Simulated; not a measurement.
# H2S3: a few dozen steps of dynamics

Aim: follow H2S3 for 20 steps with a Nosé-Hoover thermostat (300 K) and see how far bonds stretch and how energy moves between motion and potential.

The runs use an electronic-structure code, Gaussian basis; PBE/def2-SVP with D3(BJ) dispersion.

## (1) The relaxed structure

An earlier PBE0-D4/def2-TZVP relaxation fixed the geometry.

SMILES `SSS`, 5 atoms, charge 0, spin multiplicity 1.

Atoms are counted from 1 here; the program's logs count them from 0.

Bond lengths: S1–S2 2.045 Å, S1–H4 1.348 Å, S2–S3 2.045 Å, S3–H5 1.348 Å. Angles: S2–S1–H4 98.3°, S1–S2–S3 107.8°, S2–S3–H5 98.3°.

As a file:

```mol
H2S3
  3D, bonds by distance, orders not assigned

  5  4  0  0  0  0  0  0  0  0999 V2000
   -1.5697   -0.7572    0.0624 S   0  0
   -0.3741    0.7540    0.7479 S   0  0
    1.5439    0.0484    0.8271 S   0  0
   -1.4758   -0.4973   -1.2565 H   0  0
    1.9255    0.3784   -0.4224 H   0  0
  1  2  8  0
  2  3  8  0
  1  4  8  0
  3  5  8  0
M  END
```

## (2) The run

in.yaml reads:

```yaml
crystal:
  periodic: [false, false, false]
  atoms:
    - {symbol: S, position_ang: [-1.569736, -0.757232, 0.062424]}
    - {symbol: S, position_ang: [-0.374141, 0.754028, 0.747860]}
    - {symbol: S, position_ang: [1.543913, 0.048415, 0.827139]}
    - {symbol: H, position_ang: [-1.475770, -0.497348, -1.256497]}
    - {symbol: H, position_ang: [1.925533, 0.378436, -0.422428]}
basis:
  gaussian: {orbitals: def2-SVP}
hamiltonian: {xc: {name: PBE}, dispersion: d3bj}
md: {timestep: 0.5 fs, n_steps: 20, ensemble: nvt_nose_hoover, temperature: 300, initial_velocities: maxwell_boltzmann, seed: 998}
```

On the command line:

```console
dft run in.yaml --threads 2 --pin off --events-out ev --progress --plain --max-ram 4352MiB
```

Standard output, cut to the lines that bear on the results:

```text
Functional definition: PBE
  name "PBE"
  cite "Perdew, Burke & Ernzerhof, Phys. Rev. Lett. 77, 3865 (1996) doi:10.1103/PhysRevLett.77.3865"
  parent pbe
[...]
731 factors; their error is unknown
[...]
mean field -32514.49493998 eV, -1194.8856499280 hartree, gradient 1.1e-5 eV, S^2 0.000000; 0 other end points of the search recorded, 0 dependent functions left out
[...]
reference -32514.49496178 eV, -1194.8856507291 hartree; 25, 25 occupied and 39, 39 virtual orbitals, 731 factors
md step     0: t =     0.00 fs  T =   300.0 K  F+E_penalty+E_count = -32514.63327133 eV  E_kin = 0.116334 eV  conserved = -32514.51693733 eV  (24 SCF iters)
[...]
md step     5: t =     2.50 fs  T =   251.4 K  F+E_penalty+E_count = -32514.61415659 eV  E_kin = 0.097486 eV  conserved = -32514.51666790 eV  (25 SCF iters)
[...]
md step    10: t =     5.00 fs  T =   147.9 K  F+E_penalty+E_count = -32514.57364460 eV  E_kin = 0.057359 eV  conserved = -32514.51629506 eV  (25 SCF iters)
[...]
md step    15: t =     7.50 fs  T =   265.5 K  F+E_penalty+E_count = -32514.61982267 eV  E_kin = 0.102947 eV  conserved = -32514.51694438 eV  (25 SCF iters)
[...]
md step    19: t =     9.50 fs  T =   204.9 K  F+E_penalty+E_count = -32514.59608397 eV  E_kin = 0.079470 eV  conserved = -32514.51675746 eV  (24 SCF iters)
[...]
md step    20: t =    10.00 fs  T =   164.8 K  F+E_penalty+E_count = -32514.58027580 eV  E_kin = 0.063925 eV  conserved = -32514.51650967 eV  (24 SCF iters)
Total energy: -32514.58029786 eV, -1194.8887867723 hartree
Atom 0 at    -1.545176    -0.747776     0.066987 Å, force    -0.986487    -1.316000     0.928209 eV/Å
Atom 1 at    -0.410729     0.760354     0.743216 Å, force     0.671115     0.928176     0.344989 eV/Å
Atom 2 at     1.559245     0.033164     0.826513 Å, force     0.093079    -0.106047     0.551248 eV/Å
Atom 3 at    -1.591278    -0.481908    -1.228119 Å, force     0.088223     0.336824    -1.301964 eV/Å
Atom 4 at     1.935982     0.346095    -0.428325 Å, force     0.134070     0.157047    -0.522482 eV/Å
Dipole moment:     0.034969     0.022817    -0.422616 e Å
```

It took 13 s on 2 threads of Arm Neoverse V2, shared host.

## (3) Frames and traces

One row in 1; energies are counted from the first frame:

```
time (fs)  T (K)  potential (meV)  conserved (meV)  S1–H4 (Å)
      0.0    300              0.0             0.00      1.348
      0.5    320             -7.8            -0.10      1.363
      1.0    324             -9.3            -0.10      1.378
      1.5    311             -4.5            -0.02      1.394
      2.0    286              5.7             0.11      1.408
      2.5    251             19.1             0.27      1.420
      3.0    215             33.4             0.42      1.430
      3.5    182             46.2             0.54      1.438
      4.0    158             55.6             0.63      1.442
      4.5    146             60.3             0.66      1.443
      5.0    148             59.6             0.64      1.441
      5.5    162             54.0             0.57      1.436
      6.0    187             44.5             0.45      1.428
      6.5    216             33.0             0.30      1.417
      7.0    244             21.8             0.14      1.404
      7.5    265             13.4            -0.01      1.390
      8.0    274             10.2            -0.10      1.375
      8.5    266             13.4            -0.11      1.360
      9.0    241             22.9            -0.02      1.345
      9.5    205             37.2             0.18      1.333
     10.0    165             53.0             0.43      1.323
```

Positions (Å) and forces (eV/Å) at 10.0 fs:

```xyz
5

S    -1.545   -0.748    0.067   -0.986   -1.316    0.928
S    -0.411    0.760    0.743    0.671    0.928    0.345
S     1.559    0.033    0.827    0.093   -0.106    0.551
H    -1.591   -0.482   -1.228    0.088    0.337   -1.302
H     1.936    0.346   -0.428    0.134    0.157   -0.522
```

## (4) What came out

```
                              quantity                          value
                                length             20 steps of 0.5 fs
     temperature, first and last frame                     300, 165 K
              temperature, second half  mean 216 K, from 148 to 274 K
                swing of the potential                         70 meV
largest change of the conserved energy                       0.66 meV
                        range of S1–H4               1.323 to 1.443 Å
```

What this shows: From 300 K at the start the temperature swings between 146 and 324 K: with 5 atoms there is no steady value. The conserved energy moves by 0.66 meV, 0.9 % of the potential's swing, so the step is short enough for this stretch. S1–H4 swings most, by 0.12 Å; no bond breaks. A run of 10 fs gives no averages.
